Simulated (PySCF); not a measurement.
All values below come from PySCF with PBE0-D3(BJ)/def2-TZVP.

```python
import json, numpy as np
from pyscf import gto, dft
from fastk import lowrank_exchange
atoms = """
C     -0.004769     0.000590     0.000683
O      1.169766    -0.144723    -0.167589
H     -0.699693    -0.860548     0.070804
H     -0.465304     1.004680     0.096103
"""
def scf(charge, spin, dm0=None):
    mol = gto.M(atom=atoms, basis='def2-tzvp', ecp={}, charge=charge, spin=spin, verbose=4, max_memory=1680)
    mf = dft.KS(mol, xc='pbe0').density_fit(auxbasis="def2-universal-jkfit")
    mf.disp = 'd3bj'
    mf.grids.level = 3
    mf.conv_tol = 1e-8
    mf.max_cycle = 60
    mf.kernel(dm0)
    if not mf.converged:
        mf = mf.newton().run(mf.mo_coeff, mf.mo_occ).undo_soscf()
    return mf
mf = scf(0, 0)
lowrank_exchange(mf)  # same exchange matrices as the stock routine, built faster for response steps
e, occ = np.ravel(mf.mo_energy), np.ravel(mf.mo_occ)
ev = 27.211386245988
occupied, empty = np.sort(e[occ > 0]) * ev, np.sort(e[occ == 0]) * ev
print("highest occupied levels (eV):", np.round(occupied[-6:], 3))
print("lowest empty levels (eV):", np.round(empty[:6], 3))
res = dict(converged=bool(mf.converged), energy=mf.e_tot, dispersion=float(mf.get_dispersion()) if mf.do_disp() else 0.0, nlc=bool(mf.do_nlc()), nao=mf.mol.nao, cycles=mf.cycles,
           occupied=occupied[-8:].tolist(), empty=empty[:8].tolist(), dipole=mf.dip_moment().tolist(), s2=float(mf.spin_square()[0]),
           mulliken=mf.mulliken_pop(verbose=3)[1].tolist(), meta_lowdin=mf.mulliken_meta(verbose=3)[1].tolist())
mf.grids = dft.gen_grid.Grids(mf.mol).set(level=1).build()  # coarser grid for the response steps
res["stable_to_uks"] = bool(mf.stability(internal=False, external=True, return_status=True)[3])
json.dump(res, open("result.json", "w"))
```

Output (fastk is a local helper that only speeds up exchange builds; the second block of atomic charges is the meta-Löwdin one):

```
nuclear repulsion = 31.457155740555
number of shells = 30
number of NR pGTOs = 108
number of NR cGTOs = 74
basis = def2-tzvp
ecp = {}

******** <class 'pyscf.df.df_jk.DFRKS'> ********
method = DFRKS
initial guess = minao
damping factor = 0
level_shift factor = 0
DIIS = <class 'pyscf.scf.diis.CDIIS'>
diis_start_cycle = 1
diis_space = 8
diis_damp = 0
SCF conv_tol = 1e-08
SCF conv_tol_grad = None
SCF max_cycles = 60
direct_scf = False
XC library pyscf.dft.libxc version 7.1.2
    S. Lehtola, C. Steigemann, M. J. T. Oliveira, and M. A. L. Marques,  SoftwareX 7, 1–5 (2018)
XC functionals = pbe0
    C. Adamo and V. Barone,  J. Chem. Phys. 110, 6158 (1999)
    M. Ernzerhof and G. E. Scuseria,  J. Chem. Phys. 110, 5029 (1999)
radial grids:
    Treutler-Ahlrichs [JCP 102, 346 (1995); DOI:10.1063/1.469408] (M4) radial grids

becke partition: Becke, JCP 88, 2547 (1988); DOI:10.1063/1.454033
grids dens level: 3
symmetrized grids: False
small_rho_cutoff = 0
Initial guess from minao.
tot grids = 47816
******** <class 'pyscf.df.df.DF'> ********
auxbasis = def2-universal-jkfit
Calc dispersion correction with DFTD3.
Parameters: xc=pbe0, version=d3bj, atm=False
init E= -114.539919863146
  HOMO = -0.326729360802922  LUMO = -0.113379502927089  gap/eV = 5.80555
cycle= 1 E= -114.317138661988  delta_E= 0.223  |g|= 0.719  |ddm|= 1.44
  HOMO = -0.143071086282397  LUMO = 0.0149878758423299  gap/eV = 4.30100
cycle= 2 E= -113.919020539706  delta_E= 0.398  |g|= 1.59  |ddm|= 1.76
  HOMO = -0.281162823997718  LUMO = -0.0439123717724428  gap/eV = 6.45591
cycle= 3 E= -114.419249896756  delta_E= -0.5  |g|= 0.0357  |ddm|= 1.37
  HOMO = -0.289324746363679  LUMO = -0.0503820769090204  gap/eV = 6.50196
cycle= 4 E= -114.419443179696  delta_E= -0.000193  |g|= 0.0245  |ddm|= 0.0477
  HOMO = -0.286276672078003  LUMO = -0.0451989104018224  gap/eV = 6.56006
cycle= 5 E= -114.41957138137  delta_E= -0.000128  |g|= 0.00574  |ddm|= 0.015
  HOMO = -0.287089320085226  LUMO = -0.0456751647865943  gap/eV = 6.56921
cycle= 6 E= -114.419577744456  delta_E= -6.36e-06  |g|= 0.00128  |ddm|= 0.00525
  HOMO = -0.28720826975611  LUMO = -0.0456957239288549  gap/eV = 6.57189
cycle= 7 E= -114.419578062714  delta_E= -3.18e-07  |g|= 8.08e-05  |ddm|= 0.00127
  HOMO = -0.287212056003234  LUMO = -0.0456936883043362  gap/eV = 6.57205
cycle= 8 E= -114.41957806399  delta_E= -1.28e-09  |g|= 1.85e-05  |ddm|= 7.66e-05
  HOMO = -0.287215986188183  LUMO = -0.0456943878385232  gap/eV = 6.57214
Extra cycle  E= -114.41957806379  delta_E= 2e-10  |g|= 3.82e-05  |ddm|= 3.46e-05
converged SCF energy = -114.41957806379
highest occupied levels (eV): [-29.915 -17.87  -14.065 -12.907 -11.529  -7.816]
lowest empty levels (eV): [-1.243  1.798  3.283  3.41   5.938  6.026]
Calc dispersion correction with DFTD3.
Parameters: xc=pbe0, version=d3bj, atm=False
Dipole moment(X, Y, Z, Debye): -2.27168,  0.28105,  0.32546
 ** Mulliken atomic charges  **
charge of    0C =      0.05520
charge of    1O =     -0.24203
charge of    2H =      0.09342
charge of    3H =      0.09341
 ** Mulliken atomic charges  **
charge of    0C =      0.17837
charge of    1O =     -0.34967
charge of    2H =      0.08565
charge of    3H =      0.08565
tot grids = 15304
rhf_real2complex: lowest eigs of H = [0.13774177 0.2931127  0.29313725]
<class 'pyscf.df.df_jk.DFRKS'> wavefunction is stable in the real -> complex stability analysis
rhf_external: lowest eigs of H = [0.10211781 0.13311797 0.25556724]
<class 'pyscf.df.df_jk.DFRKS'> wavefunction is stable in the RHF/RKS -> UHF/UKS stability analysis
```

Cost: about 4 core-seconds (a rough figure).
